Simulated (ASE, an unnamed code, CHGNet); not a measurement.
# Rock-salt NiO, cohesive energy

Reference value: 4.75 eV/atom (measured, temperature not stated, not stated; as tabulated in Wagner (2007), arXiv:0706.3380).

```
level (code)                    value (eV/atom)  cell (Å³/atom)
------------------------------  ---------------  --------------
EMT (set for H, C, N, O) (ASE)             3.96           10.08
CHGNet-r²SCAN                              4.62            9.16
LDA (unnamed code)                                  ?            8.37
PBE (unnamed code)                                  ?            9.21
r²SCAN (unnamed code)                               ?            9.02
B3LYP (VWN-RPA form) (unnamed code)              4.19            9.39
HSE06 (unnamed code)                             4.47            9.10
PBE0 (unnamed code)                              4.48            9.09
Hartree–Fock (unnamed code)                      2.90            9.62
```

### Question
Fill in the missing entries.

### Answer

- LDA (unnamed code), value (eV/atom): 5.73
- PBE (unnamed code), value (eV/atom): 4.57
- r²SCAN (unnamed code), value (eV/atom): 4.91

Differences against the reference: EMT (set for H, C, N, O) -0.79 eV/atom, CHGNet-r²SCAN -0.13 eV/atom, LDA +0.98 eV/atom, PBE -0.18 eV/atom, r²SCAN +0.16 eV/atom, B3LYP (VWN-RPA form) -0.56 eV/atom, HSE06 -0.28 eV/atom, PBE0 -0.27 eV/atom, Hartree–Fock -1.85 eV/atom.

Leaving aside EMT (set for H, C, N, O) (doubt noted below), CHGNet-r²SCAN (doubt noted below), B3LYP (VWN-RPA form) (doubt noted below), HSE06 (doubt noted below), PBE0 (doubt noted below), Hartree–Fock (doubt noted below): The reference's temperature isn't stated, so close values are not ranked against it. Off by more than 0.25 eV/atom, or 0.35 eV/atom on the side where a correction would as a rule narrow the miss (bounds picked here): LDA (+0.98 eV/atom).

Free atoms are spin-polarised, in the lowest state found; at levels without +SOC their spin–orbit coupling is left out. The reference isn't brought to a static lattice, while the calculations are for one, so the differences are not the levels' errors alone. Spin-polarised runs: LDA (opposed moments), PBE (opposed moments), r²SCAN (opposed moments), B3LYP (VWN-RPA form) (opposed moments), HSE06 (opposed moments), PBE0 (opposed moments), Hartree–Fock (opposed moments). EMT (set for H, C, N, O): the source marks these parameters as not for serious use. EMT (set for H, C, N, O): the potential's free atom doesn't lie at zero energy, so it may not have been made for atoms. CHGNet-r²SCAN: free atoms can lie outside what these potentials were trained on. B3LYP (VWN-RPA form), HSE06, PBE0, Hartree–Fock: the free atom's electronic state is in doubt. Each level is taken at its own relaxed cell. Cutoffs and k meshes differ between the levels. The unnamed code's density-functional and Hartree–Fock values are scalar-relativistic unless marked +SOC, with PAW data made under PBE.

Empirical potentials (EMT (set for H, C, N, O)) are fitted to chosen data: where that held the value shown, agreement is built in, and what lay outside the fit can be far off. Machine-learned potentials (CHGNet-r²SCAN) are trained on DFT data: a solid inside that data is no test of them.

Differences are worked out from the printed values.
